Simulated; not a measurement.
**MgHO (doublet): PBE0, B3LYP, r2SCANh over a scan of the scale of all distances, 6-31G**

How well do these functionals follow the top wave-function level for MgHO (doublet) over a scan of the scale of all distances?

Computed with an electronic-structure code, Gaussian basis. Level: 6-31G, all electrons in the functionals.

The runs, in order: PBE0, B3LYP, r2SCANh, at 0.895; 1.000; 1.103; 1.307; 1.524; 1.784; 2.024; 2.387.

28 further runs of the same task are left out: 8 for a known fault of the program, 20 that didn't finish.

### Step 1. The system

The geometry derives from a PBE0/def2-TZVP stationary point (not a proven minimum). All distances are scaled together.

3 atoms, charge 0, spin multiplicity 2.

Atoms are counted from 1 here; the program's logs count them from 0.

Bond lengths: O1–Mg2 1.768 Å, O1–H3 0.948 Å. Angles: Mg2–O1–H3 180.0°.

No dispersion term is added. B3LYP takes the VWN-RPA correlation.

The geometry shown and the zero of energy belong to the point 1.000. The yardstick, FCI, and other wave-function levels (R restricted, U unrestricted, valence and pair active spaces) come from earlier runs.

### Step 2. PBE0, 0.895

File in.yaml:

```yaml
crystal:
  periodic: [false, false, false]
  atoms:
    - {symbol: O, position_ang: [0.000000, 0.000000, 0.244782]}
    - {symbol: Mg, position_ang: [0.000000, 0.000000, -1.337846]}
    - {symbol: H, position_ang: [0.000000, 0.000000, 1.093063]}
basis:
  gaussian: {orbitals: 6-31G}
magnetization: {spin_polarized: true, initial_magnetization: 1}
hamiltonian: {xc: {name: PBE0}}
output: {forces: true, orbitals: {seedname: orbitals}}
```

Launch:

```
$ dft run in.yaml --threads 1 --pin off --events-out ev --progress --plain --max-ram 2393MiB
```

What it wrote, cut to the lines that bear on the results:

```text
Functional definition: PBE0
  name "PBE0"
  cite "Adamo & Barone, J. Chem. Phys. 110, 6158 (1999) doi:10.1063/1.478522"
  cite "Perdew, Burke & Ernzerhof, Phys. Rev. Lett. 77, 3865 (1996) doi:10.1103/PhysRevLett.77.3865"
  parent pbe
[...]
244 factors; integrals over basis functions are off by at most 4.0e-4 eV
[...]
mean field -7500.88372508 eV, -275.6523926151 hartree, gradient 3.0e-5 eV, S^2 0.751115; 0 other end points of the search recorded, 0 dependent functions left out
[...]
reference -7500.88375182 eV, -275.6523935979 hartree; 11, 10 occupied and 13, 14 virtual orbitals, 244 factors
Total energy: -7500.88375182 eV, -275.6523935979 hartree
Atom 0 at     0.000000     0.000000     0.244782 Å, force     0.000000     0.000000    -1.971647 eV/Å
Atom 1 at     0.000000     0.000000    -1.337846 Å, force    -0.000000    -0.000000    -6.593528 eV/Å
Atom 2 at     0.000000     0.000000     1.093063 Å, force    -0.000000    -0.000000     8.565175 eV/Å
Dipole moment:     0.000000     0.000000     0.009476 e Å
```

Wall time 0.81 s (1 thread of Arm Neoverse V1, shared host).

From the report: ⟨S²⟩ of the determinant 0.751 (pure doublet: 0.75).

### Step 3. PBE0, 1.000

File in.yaml:

```yaml
crystal:
  periodic: [false, false, false]
  atoms:
    - {symbol: O, position_ang: [0.000000, 0.000000, 0.273500]}
    - {symbol: Mg, position_ang: [0.000000, 0.000000, -1.494800]}
    - {symbol: H, position_ang: [0.000000, 0.000000, 1.221300]}
basis:
  gaussian: {orbitals: 6-31G}
magnetization: {spin_polarized: true, initial_magnetization: 1}
hamiltonian: {xc: {name: PBE0}}
output: {forces: true, orbitals: {seedname: orbitals}}
```

Launched as before.

What it wrote:

```text
Functional definition: PBE0
  name "PBE0"
  cite "Adamo & Barone, J. Chem. Phys. 110, 6158 (1999) doi:10.1063/1.478522"
  cite "Perdew, Burke & Ernzerhof, Phys. Rev. Lett. 77, 3865 (1996) doi:10.1103/PhysRevLett.77.3865"
  parent pbe
  parameter a = 0.25
  parameter kappa = 0.804
  parameter beta = 0.06672455060314922
  exchange = (1 - a)*pbe_x(kappa = kappa, mu = beta*pi^2/3) + a*exact_x
  correlation = pbe_c(beta = beta)
244 factors; integrals over basis functions are off by at most 3.3e-4 eV
mean field evaluation 1: about -7495.4352 eV, gradient 4.0e1 eV
mean field evaluation 2: about -7409.7144 eV, gradient 1.1e2 eV
mean field evaluation 4: about -7501.7757 eV, gradient 7.0e-1 eV
mean field evaluation 8: about -7501.7869 eV, gradient 4.6e-3 eV
mean field evaluation 16: about -7501.7869 eV, gradient 2.4e-5 eV
mean field -7501.78686643 eV, -275.6855824475 hartree, gradient 2.4e-5 eV, S^2 0.751854; 0 other end points of the search recorded, 0 dependent functions left out
the calculation of the forces begins
reference -7501.78689345 eV, -275.6855834403 hartree; 11, 10 occupied and 13, 14 virtual orbitals, 244 factors
Total energy: -7501.78689345 eV, -275.6855834403 hartree
Atom 0 at     0.000000     0.000000     0.273500 Å, force    -0.000000     0.000000    -0.460762 eV/Å
Atom 1 at     0.000000     0.000000    -1.494800 Å, force     0.000000    -0.000000     0.117466 eV/Å
Atom 2 at     0.000000     0.000000     1.221300 Å, force     0.000000    -0.000000     0.343296 eV/Å
Dipole moment:     0.000000     0.000000    -0.103095 e Å
```

Run time: 0.87 s. Hardware: 1 thread of Arm Neoverse V1, shared host.

From the report: ⟨S²⟩ of the determinant 0.752 (pure doublet: 0.75).

### Step 4. PBE0, 1.103

File in.yaml:

```yaml
crystal:
  periodic: [false, false, false]
  atoms:
    - {symbol: O, position_ang: [0.000000, 0.000000, 0.301670]}
    - {symbol: Mg, position_ang: [0.000000, 0.000000, -1.648764]}
    - {symbol: H, position_ang: [0.000000, 0.000000, 1.347094]}
basis:
  gaussian: {orbitals: 6-31G}
magnetization: {spin_polarized: true, initial_magnetization: 1}
hamiltonian: {xc: {name: PBE0}}
output: {orbitals: {seedname: orbitals}}
```

Launched as before.

What it wrote, cut to the lines that bear on the results:

```text
Functional definition: PBE0
  name "PBE0"
  cite "Adamo & Barone, J. Chem. Phys. 110, 6158 (1999) doi:10.1063/1.478522"
  cite "Perdew, Burke & Ernzerhof, Phys. Rev. Lett. 77, 3865 (1996) doi:10.1103/PhysRevLett.77.3865"
  parent pbe
[...]
242 factors; integrals over basis functions are off by at most 2.6e-4 eV
[...]
mean field -7501.31383591 eV, -275.6681988967 hartree, gradient 8.2e-5 eV, S^2 0.753179; 0 other end points of the search recorded, 0 dependent functions left out
reference -7501.31386290 eV, -275.6681998883 hartree; 11, 10 occupied and 13, 14 virtual orbitals, 242 factors
Total energy: -7501.31386290 eV, -275.6681998883 hartree
```

It took 0.72 s on 1 thread of Arm Neoverse V1, shared host.

From the report: ⟨S²⟩ of the determinant 0.753 (pure doublet: 0.75).

From 1.000: +45.6 kJ/mol.

Orbitals, density, ELF and potential are computed afterwards from the orbital file.

Frontier orbitals at PBE0/6-31G (alpha spin), with the share of their density that lies nearest to each atom:

| orbital | energy (eV) | lies on |
| --- | --- | --- |
| HOMO | -5.62 | Mg2 95 % |
| LUMO | -0.47 | Mg2 82 %; O1 17 % |

ELF in a plane through or near 3 of the atoms.

Ten even steps from '0' (0.00) to '9' (1.00):
```
0000011110000000000000000000
0001344432100000000000000000
0024677764200000000000000000
0247899875200111000000000000
0368999864101232100000000000
2589997421113555310000000000
4799973100025777533321000000
5899940132016888767863000000
6999721588416877789996200000
7999712767606732799997200000
7999712747606642699997200000
6999721588416877789996200000
5899941133116888767763000000
4799973100025777533321000000
2589997521113555310000000000
0368999874201232100000000000
0247899875200111000000000000
0024677764200000000000000000
0001344432100000000000000000
0000011110000000000000000000
```
The map spans 8.5 Å across and 5.2 Å up, centred on the molecule. Atoms in the plane (x, y in Å): O1 (0.3, 0.0), Mg2 (-1.6, 0.0), H3 (1.3, 0.0).

log10 of the density (e/Å³) in the same plane.

Ten even steps from ' ' (-4.0) to '@' (1.6):
```
........::::::::::::::........                          
....::::::::------::::::::::......                      
..::::::----------------::::::::::....                  
::::::------======----------------::::....              
::::------========================--::::....            
::------==================++++++++==----::....          
::----======++++++++==++++********++====--::..          
::--======++++******++++****####****++++==--::..        
----====++++**##%%%%##****##%%%%##****++==--::..        
----====++++**%%@@@@%%**##%%@@%%%%####**++==::..        
----====++++**%%@@@@%%**##%%@@@@%%####**++==::..        
----====++++**##%%%%##****##%%%%##****++==--::..        
::--======++++********++****####****++++==--::..        
::----======++++++++++++++********++====--::..          
::------==================++++++++==----::....          
::::------============--==========--::::....            
::::::------======------------------::....              
..::::::----------------::::::::::....                  
....::::::::------::::::::::......                      
........::::::::::::::........                          
```
The map spans 8.5 Å across and 5.2 Å up, centred on the molecule. Atoms in the plane (x, y in Å): O1 (0.3, 0.0), Mg2 (-1.6, 0.0), H3 (1.3, 0.0).

On the surface of density 0.002 e/bohr³ the electrostatic potential runs from -1.66 V near O1 to 2.16 V near Mg2.

The spin density lies nearest to Mg2 93 %.

### Step 5. PBE0, 1.307

File in.yaml:

```yaml
crystal:
  periodic: [false, false, false]
  atoms:
    - {symbol: O, position_ang: [0.000000, 0.000000, 0.357464]}
    - {symbol: Mg, position_ang: [0.000000, 0.000000, -1.953704]}
    - {symbol: H, position_ang: [0.000000, 0.000000, 1.596239]}
basis:
  gaussian: {orbitals: 6-31G}
magnetization: {spin_polarized: true, initial_magnetization: 1}
hamiltonian: {xc: {name: PBE0}}
output: {forces: true, orbitals: {seedname: orbitals}}
```

The command is unchanged.

What it wrote:

```text
Functional definition: PBE0
  name "PBE0"
  cite "Adamo & Barone, J. Chem. Phys. 110, 6158 (1999) doi:10.1063/1.478522"
  cite "Perdew, Burke & Ernzerhof, Phys. Rev. Lett. 77, 3865 (1996) doi:10.1103/PhysRevLett.77.3865"
  parent pbe
  parameter a = 0.25
  parameter kappa = 0.804
  parameter beta = 0.06672455060314922
  exchange = (1 - a)*pbe_x(kappa = kappa, mu = beta*pi^2/3) + a*exact_x
  correlation = pbe_c(beta = beta)
239 factors; integrals over basis functions are off by at most 2.6e-4 eV
mean field evaluation 1: about -7491.4011 eV, gradient 4.2e1 eV
mean field evaluation 2: about -7356.3239 eV, gradient 1.1e2 eV
mean field evaluation 4: about -7499.0343 eV, gradient 3.0e0 eV
mean field evaluation 8: about -7499.1187 eV, gradient 2.4e-2 eV
mean field evaluation 16: about -7499.1187 eV, gradient 3.0e-5 eV
mean field -7499.11873632 eV, -275.5875304745 hartree, gradient 3.0e-5 eV, S^2 0.760203; 1 other end points of the search recorded, 0 dependent functions left out
the calculation of the forces begins
reference -7499.11876174 eV, -275.5875314087 hartree; 11, 10 occupied and 13, 14 virtual orbitals, 239 factors
Total energy: -7499.11876174 eV, -275.5875314087 hartree
Atom 0 at     0.000000     0.000000     0.357464 Å, force     0.000000    -0.000000     2.396858 eV/Å
Atom 1 at     0.000000     0.000000    -1.953704 Å, force    -0.000000     0.000000     3.504082 eV/Å
Atom 2 at     0.000000     0.000000     1.596239 Å, force    -0.000000     0.000000    -5.900941 eV/Å
Dipole moment:    -0.000000    -0.000000    -0.594471 e Å
```

Wall time 0.93 s (1 thread of Arm Neoverse V1, shared host).

From the report: ⟨S²⟩ of the determinant 0.760 (pure doublet: 0.75).

From 1.000: +257.4 kJ/mol.

### Step 6. PBE0, 1.524

File in.yaml:

```yaml
crystal:
  periodic: [false, false, false]
  atoms:
    - {symbol: O, position_ang: [0.000000, 0.000000, 0.416814]}
    - {symbol: Mg, position_ang: [0.000000, 0.000000, -2.278075]}
    - {symbol: H, position_ang: [0.000000, 0.000000, 1.861261]}
basis:
  gaussian: {orbitals: 6-31G}
magnetization: {spin_polarized: true, initial_magnetization: 1}
hamiltonian: {xc: {name: PBE0}}
output: {forces: true, orbitals: {seedname: orbitals}}
```

Same command.

What it wrote, cut to the lines that bear on the results:

```text
Functional definition: PBE0
  name "PBE0"
  cite "Adamo & Barone, J. Chem. Phys. 110, 6158 (1999) doi:10.1063/1.478522"
  cite "Perdew, Burke & Ernzerhof, Phys. Rev. Lett. 77, 3865 (1996) doi:10.1103/PhysRevLett.77.3865"
  parent pbe
[...]
239 factors; integrals over basis functions are off by at most 3.1e-4 eV
[...]
mean field -7497.16036448 eV, -275.5155616367 hartree, gradient 4.2e-6 eV, S^2 0.798111; 10 other end points of the search recorded, 0 dependent functions left out
[...]
WARN: the results are in doubt because the forces break the atoms' symmetry
Total energy: -7497.16038947 eV, -275.5155625552 hartree
Atom 0 at     0.000000     0.000000     0.416814 Å, force     0.496075     0.002644     4.170129 eV/Å
Atom 1 at     0.000000     0.000000    -2.278075 Å, force    -0.173108    -0.000923     0.414695 eV/Å
Atom 2 at     0.000000     0.000000     1.861261 Å, force    -0.322966    -0.001722    -4.584823 eV/Å
Dipole moment:     0.064702     0.000345     0.284458 e Å
In doubt: the forces break the atoms' symmetry
```

Run time: 4.2 s. Hardware: 1 thread of Arm Neoverse V1, shared host.

From the report: ⟨S²⟩ of the determinant 0.798 (pure doublet: 0.75). Mind the lines of doubt at the end of the log.

From 1.000: +446.4 kJ/mol.

Orbitals, density, ELF and potential are computed afterwards from the orbital file.

Frontier orbitals at PBE0/6-31G (alpha spin), with the share of their density that lies nearest to each atom:

| orbital | energy (eV) | lies on |
| --- | --- | --- |
| HOMO | -5.19 | Mg2 90 % |
| LUMO | -1.83 | H3 59 %; O1 26 %; Mg2 14 % |

ELF in a plane through or near 3 of the atoms.

Values, 10 rows by 14 columns:
```
0.00 0.02 0.22 0.46 0.42 0.15 0.01 0.00 0.00 0.00 0.00 0.00 0.00 0.00
0.01 0.42 0.91 0.98 0.97 0.74 0.01 0.01 0.00 0.00 0.00 0.00 0.00 0.00
0.09 0.86 0.99 0.99 0.97 0.71 0.02 0.23 0.12 0.04 0.20 0.00 0.00 0.00
0.42 0.98 0.97 0.22 0.15 0.39 0.24 0.84 0.60 0.47 0.92 0.36 0.00 0.00
0.70 1.00 0.51 0.55 0.69 0.10 0.49 0.85 0.80 0.96 1.00 0.91 0.00 0.00
0.74 1.00 0.38 0.75 0.79 0.08 0.51 0.46 0.75 0.99 1.00 0.94 0.00 0.00
0.59 0.99 0.80 0.14 0.20 0.19 0.40 0.92 0.75 0.80 0.98 0.74 0.00 0.00
0.23 0.96 1.00 0.76 0.68 0.59 0.09 0.60 0.36 0.17 0.65 0.06 0.00 0.00
0.05 0.75 0.98 0.99 0.99 0.75 0.01 0.10 0.05 0.02 0.07 0.00 0.00 0.00
0.00 0.12 0.64 0.87 0.85 0.49 0.02 0.00 0.00 0.00 0.00 0.00 0.00 0.00
```
The map spans 9.8 Å across and 5.2 Å up, centred on the molecule. Atoms in the plane (x, y in Å): O1 (0.4, 0.0), Mg2 (-2.3, 0.0), H3 (1.9, 0.0).

On the surface of density 0.002 e/bohr³ the electrostatic potential runs from -0.99 V near O1 to 1.57 V near H3.

The spin density lies nearest to O1 75 %; Mg2 14 %; H3 11 % (beta excess).

### Step 7. PBE0, 1.784

File in.yaml:

```yaml
crystal:
  periodic: [false, false, false]
  atoms:
    - {symbol: O, position_ang: [0.000000, 0.000000, 0.487924]}
    - {symbol: Mg, position_ang: [0.000000, 0.000000, -2.666723]}
    - {symbol: H, position_ang: [0.000000, 0.000000, 2.178799]}
basis:
  gaussian: {orbitals: 6-31G}
magnetization: {spin_polarized: true, initial_magnetization: 1}
hamiltonian: {xc: {name: PBE0}}
output: {orbitals: {seedname: orbitals}}
```

The command is unchanged.

What it wrote, cut to the lines that bear on the results:

```text
Functional definition: PBE0
  name "PBE0"
  cite "Adamo & Barone, J. Chem. Phys. 110, 6158 (1999) doi:10.1063/1.478522"
  cite "Perdew, Burke & Ernzerhof, Phys. Rev. Lett. 77, 3865 (1996) doi:10.1103/PhysRevLett.77.3865"
  parent pbe
[...]
239 factors; integrals over basis functions are off by at most 3.2e-4 eV
[...]
mean field -7496.09123495 eV, -275.4762718514 hartree, gradient 1.5e-5 eV, S^2 1.130544; 6 other end points of the search recorded, 0 dependent functions left out
reference -7496.09126166 eV, -275.4762728327 hartree; 11, 10 occupied and 13, 14 virtual orbitals, 239 factors
Total energy: -7496.09126166 eV, -275.4762728327 hartree
```

Wall time 2.2 s (1 thread of Arm Neoverse V1, shared host).

From the report: ⟨S²⟩ of the determinant 1.131 (pure doublet: 0.75).

From 1.000: +549.5 kJ/mol.

(Part 1 of 3 ends here.)
